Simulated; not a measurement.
**BPN (quartet): one geometry, many settings**

Aim: run BPN (quartet) at one geometry under a spread of methods and options, and see what each costs and gives.

Method: the settings change from run to run; program: unnamed code, Gaussian basis.

33 further runs of the same task are left out: 20 that didn't finish, 13 set aside as unsound or not needed.

**1. The system**

The geometry is a PBE0/def2-TZVP stationary point (not a proven minimum).

3 atoms, charge 0, spin multiplicity 4.

Atoms are counted from 1 here; the program's logs count them from 0.

Bond lengths: N1–B2 1.334 Å, B2–P3 1.842 Å. Angles: N1–B2–P3 180.0°.

**2. MRCISD+Q(9,7)/STO-3G**

File in.yaml:

```yaml
crystal:
  periodic: [false, false, false]
  atoms:
    - {symbol: N, position_ang: [0.000000, 0.000000, 1.503167]}
    - {symbol: B, position_ang: [0.000000, 0.000000, 0.169267]}
    - {symbol: P, position_ang: [0.000000, 0.000000, -1.672433]}
basis:
  gaussian: {orbitals: STO-3G}
magnetization: {spin_polarized: false, initial_magnetization: 3}
correlation: {method: fic_mrcisd_q, electrons: all, active_space: {window: {electrons: 9, orbitals: 7}, states: [{multiplicity: 4, weights: [0.5, 1, 0.5, 0.5]}, {multiplicity: 6, weights: [1]}]}}
```

Command:

```console
> dft run in.yaml --threads 1 --pin off --events-out ev --progress --plain --max-ram 2393MiB
```

The program printed, cut to the lines that bear on the results:

```text
Functional definition: HF
  name "HF"
  cite "Fock, Z. Phys. 61, 126 (1930) doi:10.1007/BF01340294"
  parent pbe
[...]
316 factors; integrals over basis functions are off by at most 3.5e-8 eV
[...]
mean field -11290.54812239 eV, -414.9199904893 hartree, gradient 9.6e-7 eV, S^2 3.750000; 11 other end points of the search recorded, 0 dependent functions left out
reference -11290.54812239 eV, -414.9199904893 hartree; 15, 12 occupied and 4, 7 virtual orbitals, 316 factors
state -11291.70171140 eV, -414.9623841037 hartree
state -11290.68005227 eV, -414.9248388232 hartree
state -11290.27337734 eV, -414.9098937951 hartree
state -11288.28119718 eV, -414.8366825247 hartree
contracted CI cycle   1: correlation 0.00000000 eV, 0.0000000000 hartree, residual 1.08e1 eV
contracted CI cycle   2: correlation -2.24636208 eV, -0.0825522840 hartree, residual 2.14e0 eV
contracted CI cycle   3: correlation -2.34734601 eV, -0.0862633749 hartree, residual 5.91e-1 eV
contracted CI cycle   4: correlation -2.35375227 eV, -0.0864988004 hartree, residual 1.79e-1 eV
contracted CI cycle   5: correlation -2.35440791 eV, -0.0865228948 hartree, residual 4.73e-2 eV
contracted CI cycle   6: correlation -2.35444999 eV, -0.0865244412 hartree, residual 1.44e-2 eV
contracted CI cycle   7: correlation -2.35445416 eV, -0.0865245946 hartree, residual 4.66e-3 eV
contracted CI cycle   8: correlation -2.35445459 eV, -0.0865246104 hartree, residual 1.47e-3 eV
[...]
contracted CI cycle   4: correlation -3.07115934 eV, -0.1128630242 hartree, residual 2.58e-1 eV
contracted CI cycle   5: correlation -3.07272973 eV, -0.1129207349 hartree, residual 8.92e-2 eV
contracted CI cycle   6: correlation -3.07290247 eV, -0.1129270829 hartree, residual 3.07e-2 eV
contracted CI cycle   7: correlation -3.07292634 eV, -0.1129279600 hartree, residual 1.01e-2 eV
contracted CI cycle   8: correlation -3.07292851 eV, -0.1129280397 hartree, residual 3.23e-3 eV
contracted CI cycle   9: correlation -3.07292870 eV, -0.1129280469 hartree, residual 1.03e-3 eV
state -11288.28119718 eV, -414.8366825247 hartree; corrected -11291.67938614 eV, -414.9615636654 hartree
state -11286.11151657 eV, -414.7569482330 hartree
contracted CI cycle   1: correlation 0.00000000 eV, 0.0000000000 hartree, residual 9.11e0 eV
contracted CI cycle   2: correlation -1.68985847 eV, -0.0621011534 hartree, residual 2.21e0 eV
contracted CI cycle   3: correlation -1.78809314 eV, -0.0657112110 hartree, residual 7.19e-1 eV
contracted CI cycle   4: correlation -1.79635799 eV, -0.0660149384 hartree, residual 2.64e-1 eV
contracted CI cycle   5: correlation -1.79738751 eV, -0.0660527728 hartree, residual 7.84e-2 eV
contracted CI cycle   6: correlation -1.79750586 eV, -0.0660571220 hartree, residual 2.99e-2 eV
contracted CI cycle   7: correlation -1.79751863 eV, -0.0660575914 hartree, residual 1.24e-2 eV
contracted CI cycle   8: correlation -1.79752052 eV, -0.0660576608 hartree, residual 3.82e-3 eV
contracted CI cycle   9: correlation -1.79752073 eV, -0.0660576686 hartree, residual 1.80e-3 eV
state -11286.11151657 eV, -414.7569482330 hartree; corrected -11288.02044516 eV, -414.8271000647 hartree
Total energy: -11292.06709924 eV, -414.9758118590 hartree
```

It took 20 s on 1 thread of Intel Xeon at 2.50GHz, shared host.

From the report: 53 determinants; active occupations (of the averaged states) 1.87, 1.70, 1.50, 1.49, 1.08, 1.01, 0.35.

**3. CCSD/cc-pVDZ**

File in.yaml:

```yaml
crystal:
  periodic: [false, false, false]
  atoms:
    - {symbol: N, position_ang: [0.000000, 0.000000, 1.503167]}
    - {symbol: B, position_ang: [0.000000, 0.000000, 0.169267]}
    - {symbol: P, position_ang: [0.000000, 0.000000, -1.672433]}
basis:
  gaussian: {orbitals: cc-pVDZ}
magnetization: {spin_polarized: false, initial_magnetization: 3}
hamiltonian: {xc: {name: PBE0}, pseudopotentials: {relativity: scalar}}
correlation: {method: ccsd, electrons: all}
accuracy: high
```

Same command.

The program printed, cut to the lines that bear on the results:

```text
Functional definition: PBE0
  name "PBE0"
  cite "Adamo & Barone, J. Chem. Phys. 110, 6158 (1999) doi:10.1063/1.478522"
  cite "Perdew, Burke & Ernzerhof, Phys. Rev. Lett. 77, 3865 (1996) doi:10.1103/PhysRevLett.77.3865"
  parent pbe
[...]
907 factors; integrals over basis functions are off by at most 3.7e-9 eV
[...]
mean field -11465.19775048 eV, -421.3382459401 hartree, gradient 7.0e-8 eV, S^2 3.750000; 5 other end points of the search recorded, 0 dependent functions left out
[...]
reference -11443.05502810 eV, -420.5245159015 hartree; 15, 12 occupied and 31, 34 virtual orbitals, 907 factors
second order -8.21912813 eV of doubles, -0.48087386 eV of singles
cycle   1  -8.80774155 eV  change   -1.1e-1 eV  update   9.9e-2
[...]
cycle  24  -9.19585656 eV  change    1.4e-9 eV  update   3.2e-9
Total energy: -11452.25088466 eV, -420.8624573968 hartree
Relativity: scalar
```

Run time: 46 s. Hardware: 1 thread of Intel Xeon at 2.50GHz, shared host.

From the report: correlation -9.1959 eV; T1 0.018; largest double amplitude 0.07. The orbitals are Kohn-Sham ones, so correlation energy and T1 don't compare with those on Hartree-Fock orbitals.

**4. CASCI(3,7)/6-31G**

File in.yaml:

```yaml
crystal:
  periodic: [false, false, false]
  atoms:
    - {symbol: N, position_ang: [0.000000, 0.000000, 1.503167]}
    - {symbol: B, position_ang: [0.000000, 0.000000, 0.169267]}
    - {symbol: P, position_ang: [0.000000, 0.000000, -1.672433]}
basis:
  gaussian: {orbitals: 6-31G}
magnetization: {spin_polarized: false, initial_magnetization: 3}
correlation: {active_space: {window: {electrons: 3, orbitals: 7}, fixed_orbitals: true, states: [{multiplicity: 4, weights: [0.5, 1, 1]}]}}
output: {forces: true}
```

Launched as before.

The program printed, cut to the lines that bear on the results:

```text
Functional definition: HF
  name "HF"
  cite "Fock, Z. Phys. 61, 126 (1930) doi:10.1007/BF01340294"
  parent pbe
[...]
653 factors; integrals over basis functions are off by at most 6.2e-8 eV
[...]
mean field -11420.58391956 eV, -419.6987178940 hartree, gradient 2.1e-6 eV, S^2 3.750000; 14 other end points of the search recorded, 0 dependent functions left out
reference -11420.58391956 eV, -419.6987178940 hartree; 15, 12 occupied and 16, 19 virtual orbitals, 653 factors
state -11420.60981368 eV, -419.6996694854 hartree
state -11412.62758573 eV, -419.4063280186 hartree
state -11412.34812295 eV, -419.3960579509 hartree
[...]
Total energy: -11414.11224620 eV, -419.4608882849 hartree
Atom 0 at     0.000000     0.000000     1.503167 Å, force     0.000000    -0.000000     4.710732 eV/Å
Atom 1 at     0.000000     0.000000     0.169267 Å, force     0.000000     0.000000    -4.007776 eV/Å
Atom 2 at     0.000000     0.000000    -1.672433 Å, force    -0.000000    -0.000000    -0.702956 eV/Å
Dipole moment:    -0.000000     0.000000    -0.822521 e Å
```

It took 13 s on 1 thread of Intel Xeon at 2.50GHz, shared host.

From the report: 8 determinants; active occupations (of the averaged states) 1.00, 0.60, 0.60, 0.40, 0.40, 0.00, 0.00.

**5. CASSCF(5,5)/6-31G**

Edit in.yaml of step 4 so:

```diff
@@ -9,3 +9,2 @@
 magnetization: {spin_polarized: false, initial_magnetization: 3}
-correlation: {active_space: {window: {electrons: 3, orbitals: 7}, fixed_orbitals: true, states: [{multiplicity: 4, weights: [0.5, 1, 1]}]}}
-output: {forces: true}
+correlation: {active_space: {window: {electrons: 5, orbitals: 5}}}
```

The command is unchanged.

The program printed, cut to the lines that bear on the results:

```text
Functional definition: HF
  name "HF"
  cite "Fock, Z. Phys. 61, 126 (1930) doi:10.1007/BF01340294"
  parent pbe
[...]
398 factors; integrals over basis functions are off by at most 1.1e-4 eV
[...]
mean field -11420.58381663 eV, -419.6987141113 hartree, gradient 2.1e-6 eV, S^2 3.750000; 14 other end points of the search recorded, 0 dependent functions left out
reference -11420.58381663 eV, -419.6987141113 hartree; 15, 12 occupied and 16, 19 virtual orbitals, 398 factors
state -11421.54352553 eV, -419.7339827629 hartree
Total energy: -11421.54352553 eV, -419.7339827629 hartree
```

Wall time 21 s (1 thread of Intel Xeon at 2.50GHz, shared host).

From the report: 25 determinants; active occupations 1.90, 1.00, 1.00, 1.00, 0.10.

**6. CISD/6-31G***

Edit in.yaml of step 5 so:

```diff
@@ -7,4 +7,5 @@
 basis:
-  gaussian: {orbitals: 6-31G}
+  gaussian: {orbitals: "6-31G*", point_charges: [{charge: -0.50, position_ang: [4.947, -0.047, -0.585]}]}
 magnetization: {spin_polarized: false, initial_magnetization: 3}
-correlation: {active_space: {window: {electrons: 5, orbitals: 5}}}
+correlation: {active_space: {ras: {orbitals: [5, 3, 34], electrons: 13, max_holes: 2, max_particles: 2}, fixed_orbitals: true}}
+scf: {lower_state_search: full}
```

The command is unchanged.

The program printed, cut to the lines that bear on the results:

```text
Functional definition: HF
  name "HF"
  cite "Fock, Z. Phys. 61, 126 (1930) doi:10.1007/BF01340294"
  parent pbe
[...]
444 factors; integrals over basis functions are off by at most 1.3e-3 eV
[...]
mean field -11422.05749151 eV, -419.7528706644 hartree, gradient 3.9e-6 eV, S^2 3.750000; 18 other end points of the search recorded, 0 dependent functions left out
reference -11422.05749151 eV, -419.7528706644 hartree; 15, 12 occupied and 34, 37 virtual orbitals, 444 factors
state -11429.71811963 eV, -420.0343935550 hartree
Total energy: -11429.71811963 eV, -420.0343935550 hartree
```

Wall time 69 s (1 thread of Intel Xeon at 2.50GHz, shared host).

From the report: 382,206 determinants.

**7. CCSD on ROHF/6-31++G****

File in.yaml:

```yaml
crystal:
  periodic: [false, false, false]
  atoms:
    - {symbol: N, position_ang: [0.000000, 0.000000, 1.503167]}
    - {symbol: B, position_ang: [0.000000, 0.000000, 0.169267]}
    - {symbol: P, position_ang: [0.000000, 0.000000, -1.672433]}
basis:
  gaussian: {orbitals: "6-31++G**"}
magnetization: {spin_polarized: false, initial_magnetization: 3}
correlation: {method: ccsd, electrons: valence}
accuracy: high
```

Launched as before.

The program printed, cut to the lines that bear on the results:

```text
Functional definition: HF
  name "HF"
  cite "Fock, Z. Phys. 61, 126 (1930) doi:10.1007/BF01340294"
  parent pbe
[...]
1036 factors; integrals over basis functions are off by at most 4.1e-9 eV
[...]
mean field -11422.08897534 eV, -419.7540276736 hartree, gradient 2.2e-8 eV, S^2 3.750000; 16 other end points of the search recorded, 0 dependent functions left out
[...]
determinant -11422.08897534 eV, -419.7540276736 hartree, with singles and doubles -11430.60699661 eV, -420.0670591817 hartree
determinant -11420.71688406 eV, -419.7036042494 hartree, with singles and doubles -11429.79385672 eV, -420.0371768420 hartree
determinant -11419.32070162 eV, -419.6522954911 hartree, with singles and doubles -11428.71822949 eV, -419.9976482702 hartree
determinant -11418.82792665 eV, -419.6341863447 hartree, with singles and doubles -11426.92092887 eV, -419.9315986906 hartree
determinant -11418.66757515 eV, -419.6282935359 hartree, with singles and doubles -11427.21007013 eV, -419.9422244362 hartree
determinant -11418.59005602 eV, -419.6254447605 hartree, with singles and doubles -11427.48843161 eV, -419.9524540319 hartree
determinant -11418.57634969 eV, -419.6249410619 hartree, with singles and doubles -11429.07507461 eV, -420.0107620867 hartree
7 core orbitals not correlated: weight in the atoms' cores, before any rotation towards them, 1.000 or more for the frozen orbitals, at most 0.000 for the correlated occupied ones
reference -11422.08897534 eV, -419.7540276736 hartree; 8, 5 occupied and 46, 49 virtual orbitals, 1036 factors
second order -7.45102709 eV of doubles, -0.15301353 eV of singles
cycle   1  -8.51271289 eV  change   -1.2e-1 eV  update   1.7e-2
[...]
cycle  26  -8.52779479 eV  change  -5.8e-10 eV  update  3.9e-10
Total energy: -11430.61677013 eV, -420.0674183520 hartree
```

It took 91 s on 1 thread of Intel Xeon at 2.50GHz, shared host; peak memory 0.27 GiB.

From the report: correlation -8.5278 eV; T1 0.037; largest double amplitude 0.06.

**8. MP2 on ROHF/cc-pVDZ**

Edit in.yaml of step 7 so:

```diff
@@ -7,5 +7,4 @@
 basis:
-  gaussian: {orbitals: "6-31++G**"}
+  gaussian: {orbitals: cc-pVDZ}
 magnetization: {spin_polarized: false, initial_magnetization: 3}
-correlation: {method: ccsd, electrons: valence}
-accuracy: high
+correlation: {method: mp2, electrons: valence}
```

Launched as before.

The program printed, cut to the lines that bear on the results:

```text
Functional definition: HF
  name "HF"
  cite "Fock, Z. Phys. 61, 126 (1930) doi:10.1007/BF01340294"
  parent pbe
[...]
461 factors; integrals over basis functions are off by at most 1.1e-3 eV
[...]
mean field -11422.69002499 eV, -419.7761158411 hartree, gradient 2.1e-6 eV, S^2 3.750000; 15 other end points of the search recorded, 0 dependent functions left out
[...]
7 core orbitals not correlated: weight in the atoms' cores, before any rotation towards them, 1.000 or more for the frozen orbitals, at most 0.000 for the correlated occupied ones
reference -11422.69002499 eV, -419.7761158411 hartree; 8, 5 occupied and 31, 34 virtual orbitals, 461 factors
second order -7.44233065 eV of doubles, -0.15339306 eV of singles
Total energy: -11430.28574871 eV, -420.0552535390 hartree
```

Wall time 25 s (1 thread of Intel Xeon at 2.50GHz, shared host).

**9. CCSD on ROHF/cc-pVDZ**

Edit in.yaml of step 8 so:

```diff
@@ -9,2 +9,3 @@
 magnetization: {spin_polarized: false, initial_magnetization: 3}
-correlation: {method: mp2, electrons: valence}
+correlation: {method: ccsd, electrons: outside_noble_gas}
+output: {forces: true}
```

The command is unchanged.

The program printed, cut to the lines that bear on the results:

```text
Functional definition: HF
  name "HF"
  cite "Fock, Z. Phys. 61, 126 (1930) doi:10.1007/BF01340294"
  parent pbe
[...]
461 factors; integrals over basis functions are off by at most 1.1e-3 eV
[...]
mean field -11422.69002499 eV, -419.7761158411 hartree, gradient 2.1e-6 eV, S^2 3.750000; 16 other end points of the search recorded, 0 dependent functions left out
[...]
determinant -11422.69002499 eV, -419.7761158411 hartree, with singles and doubles -11431.24404179 eV, -420.0904701604 hartree
determinant -11421.27754233 eV, -419.7242080605 hartree, with singles and doubles -11430.44204455 eV, -420.0609973052 hartree
determinant -11419.94658708 eV, -419.6752963574 hartree, with singles and doubles -11429.40795825 eV, -420.0229953348 hartree
determinant -11419.39983207 eV, -419.6552034813 hartree, with singles and doubles -11427.61232763 eV, -419.9570071266 hartree
determinant -11419.26986478 eV, -419.6504272717 hartree, with singles and doubles -11427.90955025 eV, -419.9679298565 hartree
7 core orbitals not correlated: weight in the atoms' cores, before any rotation towards them, 1.000 or more for the frozen orbitals, at most 0.000 for the correlated occupied ones
reference -11422.69002499 eV, -419.7761158411 hartree; 8, 5 occupied and 31, 34 virtual orbitals, 461 factors
second order -7.44233065 eV of doubles, -0.15339306 eV of singles
cycle   1  -8.55488040 eV  change   -8.6e-4 eV  update   3.3e-3
[...]
cycle  11  -8.55812487 eV  change   -6.3e-7 eV  update   5.9e-7
[...]
Total energy: -11431.24814986 eV, -420.0906211291 hartree
Atom 0 at     0.000000     0.000000     1.503167 Å, force     0.000000    -0.000000     0.558669 eV/Å
Atom 1 at     0.000000     0.000000     0.169267 Å, force     0.000000     0.000000     0.417990 eV/Å
Atom 2 at     0.000000     0.000000    -1.672433 Å, force     0.000000    -0.000000    -0.976659 eV/Å
Dipole moment:    -0.000000     0.000000    -0.458788 e Å
```

It took 58 s on 1 thread of Intel Xeon at 2.50GHz, shared host.

From the report: correlation -8.5581 eV; T1 0.037; largest double amplitude 0.08.

**10. The runs in one table**

Where basis and cores are those of an earlier UCCSDT(Q)/cc-pVDZ run (-11431.6514 eV), and the state is the same kind, the miss against it is given.

```tsv
level	correlated	functions	energy (eV)	from UCCSDT(Q) (meV)	time
MRCISD+Q(9,7)/STO-3G (mean of several states)	all	19	-11292.0671		20 s
CCSD/cc-pVDZ (on PBE0 orbitals, relativity set)	all	46	-11452.2509		46 s
CASCI(3,7)/6-31G (mean of several states)		31	-11414.1122		13 s
CASSCF(5,5)/6-31G		31	-11421.5435		21 s
CISD/6-31G* (beside a point charge)	outside noble gas	49	-11429.7181		69 s
CCSD on ROHF/6-31++G**	valence	61	-11430.6168		91 s
MP2 on ROHF/cc-pVDZ	valence	46	-11430.2857	1365.6	25 s
CCSD on ROHF/cc-pVDZ	outside noble gas	46	-11431.2481	403.2	58 s
```

**11. Summary of results**

| quantity | value |
| --- | --- |
| runs | 8 |
| quickest | CASCI(3,7)/6-31G (mean of several states), 13 s |
| slowest | CCSD on ROHF/6-31++G**, 91 s |

In words: Total energies in different bases, with other cores or another treatment of relativity can't be set against each other. CCSD on ROHF/6-31++G** took 7 times as long as CASCI(3,7)/6-31G (mean of several states); the jobs differ in more than the method. Among the correlated runs with a miss given, it spans +403 to +1366 meV.
